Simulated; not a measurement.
According to LDA in a plane-wave PAW code, V in the bcc (W type) structure (Im-3m) relaxes to a = 2.926 Å.

Electronic character: metallic (no gap). The magnetic state found is non-magnetic (starting moments vanished).

The bulk modulus is 210 GPa. The relaxed-ion elastic constants in GPa are C11 = 314, C12 = 158, C44 = 11.4. The elastic constants imply a Debye temperature near 295 K.

Measured, for comparison: a (Å) 3.021 [static lattice; 0 K; as given in Daniel Mejia-Rodriguez, S. B. Trickey, Physical review. B. (2018), arXiv:1807.09216] against 2.926; B₀ (GPa) 161 [static lattice; 0 K; as given in H. Levämäki, M. P. J. Punkkinen, K. Kokko et al., Physical Review B (2014), arXiv:1402.3671] against 210; C11 (GPa) 232 [0 K or low temperature; 0 K; as given in Rui Wang, Xiaoxiao Ma, Linfeng Zhang et al., Physical Review Materials (2022), arXiv:2209.12322] against 314. The calculation is for a static lattice.

The cell was relaxed with LDA under the symmetry of its start. The workflow began spin-polarised and lost its moments. As this level gives no gap, shear constants depend on the k-mesh and smearing (Fermi–Dirac, 0.1 eV here). On the denser mesh and wider smearing of the elastic run this cell carries a stress of 0.4 GPa.

Potentials: the earlier of the program's two PAW sets. The files were generated under PBE; for other functionals the program regenerates the frozen cores, and for LDA and PBEsol the local potential too.
